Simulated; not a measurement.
**Ni: computed property card**

Ni:
```yaml
crystal:
  lattice:
    - [0.00000, 1.74022, 1.74022]
    - [1.74022, 0.00000, 1.74022]
    - [1.74022, 1.74022, 0.00000]
  atoms:
    - { symbol: Ni, position: [0.00000, 0.00000, 0.00000] }
```
The run is spin-polarised; directions of the spins, atom by atom: ↑.

Space group Fm-3m (No. 225), fcc (Cu type); conventional cell a = 3.4804 Å, b = 3.4804 Å, c = 3.4804 Å, α = 90.00°, β = 90.00°, γ = 90.00°.

Method: r²SCAN (plane waves, PAW). Structure relaxed to zero pressure with the same functional. Other levels are named where they apply.

Cell and energy:

```yaml
volume_per_atom: 10.54 Å³
density: 9.25 g/cm³
```

Electronic structure:

```yaml
electronic_character: metallic (no gap)
Density of states at the Fermi level: 1.2 states/eV per atom (mean over ±0.08 eV)
```

Magnetism:

```yaml
magnetic_order: ferromagnetic
net_moment: 0.75 μB per atom
```

Mechanics:

```yaml
Bulk modulus (Birch–Murnaghan fit): 216 GPa
Pressure derivative B′: 4.7
Elastic constants (relaxed ions, GPa): C11 = 308, C12 = 173, C44 = 146
mechanical_stability: stable (all eigenvalues of C positive)
hill_bulk_and_shear_moduli: 218 and 107 GPa
Young's modulus: 276 GPa
Poisson's ratio: 0.29
debye_temperature_from_the_elastic_constants: 515 K
```

Measured values beside these (the calculation is for a static lattice, so differences also hold thermal and zero-point effects unless the basis says static lattice):

| quantity | measured | r²SCAN | basis and source |
|---|---|---|---|
| a (Å) | 3.508 | 3.480 | static lattice; 0 K; static lattice: zero-point anharmonic expansion removed; as given in Daniel Mejia-Rodriguez, S. B. Trickey, Physical review. B. (2018), arXiv:1807.09216 |
| B₀ (GPa) | 192 | 216 | static lattice; 0 K; 0 K value with the zero-point phonon effect removed; as given in Daniel Mejia-Rodriguez, S. B. Trickey, Physical review. B. (2018), arXiv:1807.09216 |
| C11 (GPa) | 261 | 308 | 0 K or low temperature; 0 K; low-temperature values given for 0 K; zero-point effects included; as given in Changle Li, Song Lu, Levente Vitos, Scripta Materialia (2021), arXiv:2102.01972 |
| C12 (GPa) | 151 | 173 | 0 K or low temperature; 0 K; low-temperature values given for 0 K; zero-point effects included; as given in Changle Li, Song Lu, Levente Vitos, Scripta Materialia (2021), arXiv:2102.01972 |
| C44 (GPa) | 132 | 146 | 0 K or low temperature; 0 K; low-temperature values given for 0 K; zero-point effects included; as given in Changle Li, Song Lu, Levente Vitos, Scripta Materialia (2021), arXiv:2102.01972 |

Symmetry was held in the r²SCAN relaxation. The final state is ferromagnetic, chosen from 3 collinear starts compared on coarse meshes (ties went to the first, and starts can fall back to one state), not a proven ground state. Textbook magnetic order: ferromagnetic. Other orbital occupations within this spin state were not tried. For itinerant 3d metals, meta-GGAs of the SCAN family and hybrids are commonly reported to give too large moments. As this level gives no gap, shear constants depend on the k-mesh and smearing (Fermi–Dirac, 0.1 eV here).

Potentials: the earlier of the program's two PAW sets. The files were generated under PBE; for other functionals the program regenerates the frozen cores, and for LDA and PBEsol the local potential too.
